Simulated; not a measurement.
### Question
TiAl (L1₀ or tetragonal B2, P4/mmm) is relaxed with the unnamed program at the PBE level (PAW). What lattice parameters of the conventional cell result?

### Answer
a = 2.822 Å, c = 4.077 Å.

Measured, for comparison: c (Å) 4.077 [temperature not stated; as given in Rajendra R. Zope, Y. Mishin, Physical review. B, Condensed matter (2003), arXiv:cond-mat/0306298] against 4.077. The calculation is for a static lattice.

The cell was relaxed with PBE under the symmetry of its start; phonons on a q-mesh show no instability. No spin polarisation was allowed. Axis ratios of metals converge slowly with the k-mesh, so a and c are less sure than the volume.

Potentials: the later of the program's two PAW sets.
